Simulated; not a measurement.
# NHS (singlet): B3LYP, BHLYP over a scan of the distance N1–S2, cc-pVDZ

Aim: run NHS (singlet) with these functionals over a scan of the distance N1–S2, and hold them against the top wave-function level at the same points.

Computed with an electronic-structure code, Gaussian basis. Level: cc-pVDZ, all electrons in the functionals.

Plan: B3LYP, BHLYP, at 1.223 Å; 1.421 Å; 1.555 Å; 1.720 Å; 1.897 Å; 2.134 Å; 2.457 Å; 2.919 Å; 3.386 Å; 4.115 Å; 5.283 Å.

23 further runs of the same task are left out: 2 for a known fault of the program, 1 for a mislabelled method, 17 that didn't finish, 3 set aside as unsound or not needed.

## Step 1: The geometry

The geometry derives from a PBE0/def2-TZVP stationary point (not a proven minimum). One bond is set to the value named and the two fragments are kept rigid.

3 atoms, charge 0, spin multiplicity 1.

Atoms are counted from 1 here; the program's logs count them from 0.

Bond lengths: N1–S2 1.421 Å, N1–H3 1.028 Å. Angles: S2–N1–H3 109.6°.

No dispersion term is added. B3LYP takes the VWN-RPA correlation.

The geometry shown and the zero of energy belong to the point 1.421 Å. The yardstick, RCCSDT(Q), and other wave-function levels (R restricted, U unrestricted, valence and pair active spaces) come from earlier runs.

## Step 2: B3LYP, 1.223 Å

in.yaml reads:

```yaml
crystal:
  periodic: [false, false, false]
  atoms:
    - {symbol: N, position_ang: [0.000000, -0.104593, 0.819174]}
    - {symbol: S, position_ang: [0.000000, 0.019791, -0.397485]}
    - {symbol: H, position_ang: [0.000000, 0.823856, 1.261414]}
basis:
  gaussian: {orbitals: cc-pVDZ}
magnetization: {spin_polarized: true, initial_magnetization: 0}
hamiltonian: {xc: {name: B3LYP}}
```

Started as:

```sh
$ dft run in.yaml --threads 1 --pin off --events-out ev --progress --plain --max-ram 2393MiB
```

Standard output:

```text
Functional definition: B3LYP
  name "B3LYP"
  cite "Stephens, Devlin, Chabalowski & Frisch, J. Phys. Chem. 98, 11623 (1994) doi:10.1021/j100096a001"
  cite "Becke, Phys. Rev. A 38, 3098 (1988) doi:10.1103/PhysRevA.38.3098"
  cite "Lee, Yang & Parr, Phys. Rev. B 37, 785 (1988) doi:10.1103/PhysRevB.37.785"
  cite "Vosko, Wilk & Nusair, Can. J. Phys. 58, 1200 (1980) doi:10.1139/p80-159"
  parameter a0 = 0.2
  parameter ax = 0.72
  parameter ac = 0.81
  exchange = (1 - a0 - ax)*slater_x + ax*b88_x + a0*exact_x
  correlation = (1 - ac)*vwn_rpa_c + ac*lyp_c
373 factors; integrals over basis functions are off by at most 1.5e-3 eV
mean field evaluation 1: about -12328.1836 eV, gradient 3.9e1 eV
mean field evaluation 2: about -12319.4542 eV, gradient 5.7e1 eV
mean field evaluation 4: about -12333.8410 eV, gradient 1.5e0 eV
mean field evaluation 8: about -12333.9702 eV, gradient 3.4e-2 eV
mean field evaluation 16: about -12334.0045 eV, gradient 4.7e-1 eV
mean field evaluation 32: about -12333.9702 eV, gradient 8.3e-4 eV
mean field -12334.03359860 eV, -453.2673744403 hartree, gradient 4.2e-5 eV, S^2 0.453589; 5 other end points of the search recorded, 0 dependent functions left out
reference -12334.03374867 eV, -453.2673799554 hartree; 12, 12 occupied and 25, 25 virtual orbitals, 373 factors
Total energy: -12334.03374867 eV, -453.2673799554 hartree
```

Wall time 2.1 s (1 thread of Arm Neoverse V2, shared host).

From the report: ⟨S²⟩ of the determinant 0.454 (pure singlet: 0.00).

## Step 3: B3LYP, 1.421 Å

in.yaml reads:

```yaml
crystal:
  periodic: [false, false, false]
  atoms:
    - {symbol: N, position_ang: [0.000000, -0.118308, 0.953328]}
    - {symbol: S, position_ang: [0.000000, 0.026214, -0.460303]}
    - {symbol: H, position_ang: [0.000000, 0.810141, 1.395568]}
basis:
  gaussian: {orbitals: cc-pVDZ}
magnetization: {spin_polarized: true, initial_magnetization: 0}
hamiltonian: {xc: {name: B3LYP}}
```

Same command.

Standard output, shortened:

```text
Functional definition: B3LYP
  name "B3LYP"
  cite "Stephens, Devlin, Chabalowski & Frisch, J. Phys. Chem. 98, 11623 (1994) doi:10.1021/j100096a001"
  cite "Becke, Phys. Rev. A 38, 3098 (1988) doi:10.1103/PhysRevA.38.3098"
  cite "Lee, Yang & Parr, Phys. Rev. B 37, 785 (1988) doi:10.1103/PhysRevB.37.785"
  cite "Vosko, Wilk & Nusair, Can. J. Phys. 58, 1200 (1980) doi:10.1139/p80-159"
[...]
374 factors; integrals over basis functions are off by at most 1.0e-3 eV
[...]
mean field -12339.25429503 eV, -453.4592314953 hartree, gradient 4.2e-5 eV, S^2 0.459828; 5 other end points of the search recorded, 0 dependent functions left out
reference -12339.25445331 eV, -453.4592373122 hartree; 12, 12 occupied and 25, 25 virtual orbitals, 374 factors
Total energy: -12339.25445331 eV, -453.4592373122 hartree
```

Run time: 2.1 s. Hardware: 1 thread of Arm Neoverse V2, shared host.

From the report: ⟨S²⟩ of the determinant 0.460 (pure singlet: 0.00).

## Step 4: B3LYP, 1.555 Å

in.yaml reads:

```yaml
crystal:
  periodic: [false, false, false]
  atoms:
    - {symbol: N, position_ang: [0.000000, -0.127563, 1.043850]}
    - {symbol: S, position_ang: [0.000000, 0.030547, -0.502691]}
    - {symbol: H, position_ang: [0.000000, 0.800886, 1.486090]}
basis:
  gaussian: {orbitals: cc-pVDZ}
magnetization: {spin_polarized: true, initial_magnetization: 0}
hamiltonian: {xc: {name: B3LYP}}
```

Launched as before.

Standard output, shortened:

```text
Functional definition: B3LYP
  name "B3LYP"
  cite "Stephens, Devlin, Chabalowski & Frisch, J. Phys. Chem. 98, 11623 (1994) doi:10.1021/j100096a001"
  cite "Becke, Phys. Rev. A 38, 3098 (1988) doi:10.1103/PhysRevA.38.3098"
  cite "Lee, Yang & Parr, Phys. Rev. B 37, 785 (1988) doi:10.1103/PhysRevB.37.785"
  cite "Vosko, Wilk & Nusair, Can. J. Phys. 58, 1200 (1980) doi:10.1139/p80-159"
[...]
374 factors; integrals over basis functions are off by at most 1.1e-3 eV
[...]
mean field -12340.06228867 eV, -453.4889247142 hartree, gradient 3.7e-5 eV, S^2 0.484541; 5 other end points of the search recorded, 0 dependent functions left out
reference -12340.06244906 eV, -453.4889306084 hartree; 12, 12 occupied and 25, 25 virtual orbitals, 374 factors
Total energy: -12340.06244906 eV, -453.4889306084 hartree
```

It took 2.4 s on 1 thread of Arm Neoverse V2, shared host.

From the report: ⟨S²⟩ of the determinant 0.485 (pure singlet: 0.00).

From 1.421 Å: -78.0 kJ/mol.

## Step 5: B3LYP, 1.720 Å

in.yaml reads:

```yaml
crystal:
  periodic: [false, false, false]
  atoms:
    - {symbol: N, position_ang: [0.000000, -0.139020, 1.155915]}
    - {symbol: S, position_ang: [0.000000, 0.035912, -0.555166]}
    - {symbol: H, position_ang: [0.000000, 0.789429, 1.598155]}
basis:
  gaussian: {orbitals: cc-pVDZ}
magnetization: {spin_polarized: true, initial_magnetization: 0}
hamiltonian: {xc: {name: B3LYP}}
```

Same command.

Standard output, shortened:

```text
Functional definition: B3LYP
  name "B3LYP"
  cite "Stephens, Devlin, Chabalowski & Frisch, J. Phys. Chem. 98, 11623 (1994) doi:10.1021/j100096a001"
  cite "Becke, Phys. Rev. A 38, 3098 (1988) doi:10.1103/PhysRevA.38.3098"
  cite "Lee, Yang & Parr, Phys. Rev. B 37, 785 (1988) doi:10.1103/PhysRevB.37.785"
  cite "Vosko, Wilk & Nusair, Can. J. Phys. 58, 1200 (1980) doi:10.1139/p80-159"
[...]
373 factors; integrals over basis functions are off by at most 1.5e-3 eV
[...]
mean field -12339.80605911 eV, -453.4795084512 hartree, gradient 1.4e-5 eV, S^2 0.524775; 8 other end points of the search recorded, 0 dependent functions left out
reference -12339.80622004 eV, -453.4795143654 hartree; 12, 12 occupied and 25, 25 virtual orbitals, 373 factors
Total energy: -12339.80622004 eV, -453.4795143654 hartree
```

Run time: 3.5 s. Hardware: 1 thread of Arm Neoverse V2, shared host.

From the report: ⟨S²⟩ of the determinant 0.525 (pure singlet: 0.00). The determinant is far from a pure spin state, so its energy mixes those of several spin states (harmless only where they are near-degenerate, as at dissociation).

From 1.421 Å: -53.2 kJ/mol.

## Step 6: B3LYP, 1.897 Å

in.yaml reads:

```yaml
crystal:
  periodic: [false, false, false]
  atoms:
    - {symbol: N, position_ang: [0.000000, -0.151280, 1.275841]}
    - {symbol: S, position_ang: [0.000000, 0.041653, -0.611322]}
    - {symbol: H, position_ang: [0.000000, 0.777169, 1.718081]}
basis:
  gaussian: {orbitals: cc-pVDZ}
magnetization: {spin_polarized: true, initial_magnetization: 0}
hamiltonian: {xc: {name: B3LYP}}
```

Launched as before.

Standard output, shortened:

```text
Functional definition: B3LYP
  name "B3LYP"
  cite "Stephens, Devlin, Chabalowski & Frisch, J. Phys. Chem. 98, 11623 (1994) doi:10.1021/j100096a001"
  cite "Becke, Phys. Rev. A 38, 3098 (1988) doi:10.1103/PhysRevA.38.3098"
  cite "Lee, Yang & Parr, Phys. Rev. B 37, 785 (1988) doi:10.1103/PhysRevB.37.785"
  cite "Vosko, Wilk & Nusair, Can. J. Phys. 58, 1200 (1980) doi:10.1139/p80-159"
[...]
373 factors; integrals over basis functions are off by at most 1.3e-3 eV
[...]
mean field -12338.95942139 eV, -453.4483950891 hartree, gradient 4.4e-6 eV, S^2 0.677377; 10 other end points of the search recorded, 0 dependent functions left out
reference -12338.95958419 eV, -453.4484010719 hartree; 12, 12 occupied and 25, 25 virtual orbitals, 373 factors
Total energy: -12338.95958419 eV, -453.4484010719 hartree
```

Run time: 4.8 s. Hardware: 1 thread of Arm Neoverse V2, shared host.

From the report: ⟨S²⟩ of the determinant 0.677 (pure singlet: 0.00). The determinant is far from a pure spin state, so its energy mixes those of several spin states (harmless only where they are near-degenerate, as at dissociation).

From 1.421 Å: +28.5 kJ/mol.

## Step 7: B3LYP, 2.134 Å

in.yaml reads:

```yaml
crystal:
  periodic: [false, false, false]
  atoms:
    - {symbol: N, position_ang: [0.000000, -0.167697, 1.436420]}
    - {symbol: S, position_ang: [0.000000, 0.049340, -0.686514]}
    - {symbol: H, position_ang: [0.000000, 0.760752, 1.878660]}
basis:
  gaussian: {orbitals: cc-pVDZ}
magnetization: {spin_polarized: true, initial_magnetization: 0}
hamiltonian: {xc: {name: B3LYP}}
```

The command is unchanged.

Standard output, shortened:

```text
Functional definition: B3LYP
  name "B3LYP"
  cite "Stephens, Devlin, Chabalowski & Frisch, J. Phys. Chem. 98, 11623 (1994) doi:10.1021/j100096a001"
  cite "Becke, Phys. Rev. A 38, 3098 (1988) doi:10.1103/PhysRevA.38.3098"
  cite "Lee, Yang & Parr, Phys. Rev. B 37, 785 (1988) doi:10.1103/PhysRevB.37.785"
  cite "Vosko, Wilk & Nusair, Can. J. Phys. 58, 1200 (1980) doi:10.1139/p80-159"
[...]
375 factors; integrals over basis functions are off by at most 1.3e-3 eV
[...]
mean field -12337.91490187 eV, -453.4100097047 hartree, gradient 7.1e-6 eV, S^2 0.926209; 12 other end points of the search recorded, 0 dependent functions left out
reference -12337.91506886 eV, -453.4100158413 hartree; 12, 12 occupied and 25, 25 virtual orbitals, 375 factors
Total energy: -12337.91506886 eV, -453.4100158413 hartree
```

Run time: 7.5 s. Hardware: 1 thread of Arm Neoverse V2, shared host.

From the report: ⟨S²⟩ of the determinant 0.926 (pure singlet: 0.00). The determinant is far from a pure spin state, so its energy mixes those of several spin states (harmless only where they are near-degenerate, as at dissociation).

From 1.421 Å: +129.2 kJ/mol.

## Step 8: B3LYP, 2.457 Å

in.yaml reads:

```yaml
crystal:
  periodic: [false, false, false]
  atoms:
    - {symbol: N, position_ang: [0.000000, -0.190071, 1.655268]}
    - {symbol: S, position_ang: [0.000000, 0.059817, -0.788991]}
    - {symbol: H, position_ang: [0.000000, 0.738378, 2.097508]}
basis:
  gaussian: {orbitals: cc-pVDZ}
magnetization: {spin_polarized: true, initial_magnetization: 0}
hamiltonian: {xc: {name: B3LYP}}
```

Launched as before.

Standard output, shortened:

```text
Functional definition: B3LYP
  name "B3LYP"
  cite "Stephens, Devlin, Chabalowski & Frisch, J. Phys. Chem. 98, 11623 (1994) doi:10.1021/j100096a001"
  cite "Becke, Phys. Rev. A 38, 3098 (1988) doi:10.1103/PhysRevA.38.3098"
  cite "Lee, Yang & Parr, Phys. Rev. B 37, 785 (1988) doi:10.1103/PhysRevB.37.785"
  cite "Vosko, Wilk & Nusair, Can. J. Phys. 58, 1200 (1980) doi:10.1139/p80-159"
[...]
375 factors; integrals over basis functions are off by at most 1.3e-3 eV
[...]
mean field -12336.96938199 eV, -453.3752624900 hartree, gradient 2.6e-6 eV, S^2 1.395175; 7 other end points of the search recorded, 0 dependent functions left out
reference -12336.96955485 eV, -453.3752688425 hartree; 12, 12 occupied and 25, 25 virtual orbitals, 375 factors
Total energy: -12336.96955485 eV, -453.3752688425 hartree
```

It took 5.5 s on 1 thread of Arm Neoverse V2, shared host.

From the report: ⟨S²⟩ of the determinant 1.395 (pure singlet: 0.00). The determinant is far from a pure spin state, so its energy mixes those of several spin states (harmless only where they are near-degenerate, as at dissociation).

From 1.421 Å: +220.5 kJ/mol.

## Step 9: B3LYP, 2.919 Å

in.yaml reads:

```yaml
crystal:
  periodic: [false, false, false]
  atoms:
    - {symbol: N, position_ang: [0.000000, -0.408441, 0.820541]}
    - {symbol: S, position_ang: [0.000000, -0.111566, -2.083323]}
    - {symbol: H, position_ang: [0.000000, 0.520008, 1.262781]}
basis:
  gaussian: {orbitals: cc-pVDZ}
magnetization: {spin_polarized: true, initial_magnetization: 0}
hamiltonian: {xc: {name: B3LYP}}
```

The command is unchanged.

Standard output, shortened:

```text
Functional definition: B3LYP
  name "B3LYP"
  cite "Stephens, Devlin, Chabalowski & Frisch, J. Phys. Chem. 98, 11623 (1994) doi:10.1021/j100096a001"
  cite "Becke, Phys. Rev. A 38, 3098 (1988) doi:10.1103/PhysRevA.38.3098"
  cite "Lee, Yang & Parr, Phys. Rev. B 37, 785 (1988) doi:10.1103/PhysRevB.37.785"
  cite "Vosko, Wilk & Nusair, Can. J. Phys. 58, 1200 (1980) doi:10.1139/p80-159"
[...]
377 factors; integrals over basis functions are off by at most 1.3e-3 eV
[...]
mean field -12336.47732165 eV, -453.3571796060 hartree, gradient 4.9e-6 eV, S^2 1.845674; 8 other end points of the search recorded, 0 dependent functions left out
reference -12336.47749730 eV, -453.3571860609 hartree; 12, 12 occupied and 25, 25 virtual orbitals, 377 factors
Total energy: -12336.47749730 eV, -453.3571860609 hartree
```

Wall time 7.5 s (1 thread of Arm Neoverse V2, shared host).

From the report: ⟨S²⟩ of the determinant 1.846 (pure singlet: 0.00). The determinant is far from a pure spin state, so its energy mixes those of several spin states (harmless only where they are near-degenerate, as at dissociation).

From 1.421 Å: +267.9 kJ/mol.

## Step 10: B3LYP, 3.386 Å

in.yaml reads:

```yaml
crystal:
  periodic: [false, false, false]
  atoms:
    - {symbol: N, position_ang: [0.000000, -0.424273, 0.975401]}
    - {symbol: S, position_ang: [0.000000, -0.079902, -2.393042]}
    - {symbol: H, position_ang: [0.000000, 0.504176, 1.417641]}
basis:
  gaussian: {orbitals: cc-pVDZ}
magnetization: {spin_polarized: true, initial_magnetization: 0}
hamiltonian: {xc: {name: B3LYP}}
```

Launched as before.

Standard output, shortened:

```text
Functional definition: B3LYP
  name "B3LYP"
  cite "Stephens, Devlin, Chabalowski & Frisch, J. Phys. Chem. 98, 11623 (1994) doi:10.1021/j100096a001"
  cite "Becke, Phys. Rev. A 38, 3098 (1988) doi:10.1103/PhysRevA.38.3098"
  cite "Lee, Yang & Parr, Phys. Rev. B 37, 785 (1988) doi:10.1103/PhysRevB.37.785"
  cite "Vosko, Wilk & Nusair, Can. J. Phys. 58, 1200 (1980) doi:10.1139/p80-159"
[...]
375 factors; integrals over basis functions are off by at most 1.4e-3 eV
[...]
mean field -12336.31879937 eV, -453.3513540195 hartree, gradient 5.7e-6 eV, S^2 1.966861; 5 other end points of the search recorded, 0 dependent functions left out
reference -12336.31898107 eV, -453.3513606971 hartree; 12, 12 occupied and 25, 25 virtual orbitals, 375 factors
Total energy: -12336.31898107 eV, -453.3513606971 hartree
```

It took 3.6 s on 1 thread of Arm Neoverse V2, shared host.

From the report: ⟨S²⟩ of the determinant 1.967 (pure singlet: 0.00). The determinant is far from a pure spin state, so its energy mixes those of several spin states (harmless only where they are near-degenerate, as at dissociation).

From 1.421 Å: +283.2 kJ/mol.

## Step 11: B3LYP, 4.115 Å

in.yaml reads:

```yaml
crystal:
  periodic: [false, false, false]
  atoms:
    - {symbol: N, position_ang: [0.000000, -0.448988, 1.217141]}
    - {symbol: S, position_ang: [0.000000, -0.030474, -2.876522]}
    - {symbol: H, position_ang: [0.000000, 0.479461, 1.659381]}
basis:
  gaussian: {orbitals: cc-pVDZ}
magnetization: {spin_polarized: true, initial_magnetization: 0}
hamiltonian: {xc: {name: B3LYP}}
```

Launched as before.

Standard output, shortened:

```text
Functional definition: B3LYP
  name "B3LYP"
  cite "Stephens, Devlin, Chabalowski & Frisch, J. Phys. Chem. 98, 11623 (1994) doi:10.1021/j100096a001"
  cite "Becke, Phys. Rev. A 38, 3098 (1988) doi:10.1103/PhysRevA.38.3098"
  cite "Lee, Yang & Parr, Phys. Rev. B 37, 785 (1988) doi:10.1103/PhysRevB.37.785"
  cite "Vosko, Wilk & Nusair, Can. J. Phys. 58, 1200 (1980) doi:10.1139/p80-159"
[...]
373 factors; integrals over basis functions are off by at most 1.4e-3 eV
[...]
mean field -12336.24691607 eV, -453.3487123571 hartree, gradient 1.4e-6 eV, S^2 2.003133; 9 other end points of the search recorded, 0 dependent functions left out
reference -12336.24711189 eV, -453.3487195535 hartree; 12, 12 occupied and 25, 25 virtual orbitals, 373 factors
Total energy: -12336.24711189 eV, -453.3487195535 hartree
```

Wall time 9 s (1 thread of Arm Neoverse V2, shared host).

From the report: ⟨S²⟩ of the determinant 2.003 (pure singlet: 0.00). The determinant is far from a pure spin state, so its energy mixes those of several spin states (harmless only where they are near-degenerate, as at dissociation).

From 1.421 Å: +290.2 kJ/mol.

## Step 12: B3LYP, 5.283 Å

in.yaml reads:

```yaml
crystal:
  periodic: [false, false, false]
  atoms:
    - {symbol: N, position_ang: [0.000000, -0.488585, 1.604455]}
    - {symbol: S, position_ang: [0.000000, 0.048720, -3.651151]}
    - {symbol: H, position_ang: [0.000000, 0.439864, 2.046695]}
basis:
  gaussian: {orbitals: cc-pVDZ}
magnetization: {spin_polarized: true, initial_magnetization: 0}
hamiltonian: {xc: {name: B3LYP}}
```

The command is unchanged.

Standard output, shortened:

```text
Functional definition: B3LYP
  name "B3LYP"
  cite "Stephens, Devlin, Chabalowski & Frisch, J. Phys. Chem. 98, 11623 (1994) doi:10.1021/j100096a001"
  cite "Becke, Phys. Rev. A 38, 3098 (1988) doi:10.1103/PhysRevA.38.3098"
  cite "Lee, Yang & Parr, Phys. Rev. B 37, 785 (1988) doi:10.1103/PhysRevB.37.785"
  cite "Vosko, Wilk & Nusair, Can. J. Phys. 58, 1200 (1980) doi:10.1139/p80-159"
[...]
372 factors; integrals over basis functions are off by at most 1.4e-3 eV
[...]
mean field -12336.22922605 eV, -453.3480622609 hartree, gradient 3.2e-6 eV, S^2 2.006890; 5 other end points of the search recorded, 0 dependent functions left out
reference -12336.22944332 eV, -453.3480702455 hartree; 12, 12 occupied and 25, 25 virtual orbitals, 372 factors
Total energy: -12336.22944332 eV, -453.3480702455 hartree
```

Run time: 6.5 s. Hardware: 1 thread of Arm Neoverse V2, shared host.

From the report: ⟨S²⟩ of the determinant 2.007 (pure singlet: 0.00). The determinant is far from a pure spin state, so its energy mixes those of several spin states (harmless only where they are near-degenerate, as at dissociation).

From 1.421 Å: +291.9 kJ/mol.

## Step 13: BHLYP, 1.223 Å

in.yaml reads:

```yaml
crystal:
  periodic: [false, false, false]
  atoms:
    - {symbol: N, position_ang: [0.000000, -0.104593, 0.819174]}
    - {symbol: S, position_ang: [0.000000, 0.019791, -0.397485]}
    - {symbol: H, position_ang: [0.000000, 0.823856, 1.261414]}
basis:
  gaussian: {orbitals: cc-pVDZ}
magnetization: {spin_polarized: true, initial_magnetization: 0}
hamiltonian: {xc: {name: BHLYP}}
```

Launched as before.

Standard output:

```text
Functional definition: BHLYP
  name "BHLYP"
  cite "Becke, J. Chem. Phys. 98, 1372 (1993) doi:10.1063/1.464304"
  cite "Becke, Phys. Rev. A 38, 3098 (1988) doi:10.1103/PhysRevA.38.3098"
  cite "Lee, Yang & Parr, Phys. Rev. B 37, 785 (1988) doi:10.1103/PhysRevB.37.785"
  parameter a = 0.5
  exchange = (1 - a)*b88_x + a*exact_x
  correlation = lyp_c
373 factors; integrals over basis functions are off by at most 1.5e-3 eV
mean field evaluation 1: about -12329.7823 eV, gradient 2.8e1 eV
mean field evaluation 2: about -12329.0954 eV, gradient 3.0e1 eV
mean field evaluation 4: about -12332.7022 eV, gradient 4.5e-1 eV
mean field evaluation 8: about -12332.7539 eV, gradient 1.5e-2 eV
mean field evaluation 16: about -12332.7977 eV, gradient 4.4e-1 eV
mean field evaluation 32: about -12332.7033 eV, gradient 2.7e-2 eV
mean field -12332.84155354 eV, -453.2235675925 hartree, gradient 1.8e-5 eV, S^2 0.504714; 5 other end points of the search recorded, 0 dependent functions left out
reference -12332.84165701 eV, -453.2235713949 hartree; 12, 12 occupied and 25, 25 virtual orbitals, 373 factors
Total energy: -12332.84165701 eV, -453.2235713949 hartree
```

Run time: 2.4 s. Hardware: 1 thread of Arm Neoverse V2, shared host.

From the report: ⟨S²⟩ of the determinant 0.505 (pure singlet: 0.00). The determinant is far from a pure spin state, so its energy mixes those of several spin states (harmless only where they are near-degenerate, as at dissociation).

## Step 14: BHLYP, 1.421 Å

in.yaml reads:

```yaml
crystal:
  periodic: [false, false, false]
  atoms:
    - {symbol: N, position_ang: [0.000000, -0.118308, 0.953328]}
    - {symbol: S, position_ang: [0.000000, 0.026214, -0.460303]}
    - {symbol: H, position_ang: [0.000000, 0.810141, 1.395568]}
basis:
  gaussian: {orbitals: cc-pVDZ}
magnetization: {spin_polarized: true, initial_magnetization: 0}
hamiltonian: {xc: {name: BHLYP}}
```

Launched as before.

Standard output, shortened:

```text
Functional definition: BHLYP
  name "BHLYP"
  cite "Becke, J. Chem. Phys. 98, 1372 (1993) doi:10.1063/1.464304"
  cite "Becke, Phys. Rev. A 38, 3098 (1988) doi:10.1103/PhysRevA.38.3098"
  cite "Lee, Yang & Parr, Phys. Rev. B 37, 785 (1988) doi:10.1103/PhysRevB.37.785"
[...]
374 factors; integrals over basis functions are off by at most 1.0e-3 eV
[...]
mean field -12337.90334204 eV, -453.4095848886 hartree, gradient 2.4e-5 eV, S^2 0.507840; 6 other end points of the search recorded, 0 dependent functions left out
reference -12337.90345007 eV, -453.4095888589 hartree; 12, 12 occupied and 25, 25 virtual orbitals, 374 factors
Total energy: -12337.90345007 eV, -453.4095888589 hartree
```

Wall time 2.8 s (1 thread of Arm Neoverse V2, shared host).

From the report: ⟨S²⟩ of the determinant 0.508 (pure singlet: 0.00). The determinant is far from a pure spin state, so its energy mixes those of several spin states (harmless only where they are near-degenerate, as at dissociation).

(Part 1 of 2 ends here.)
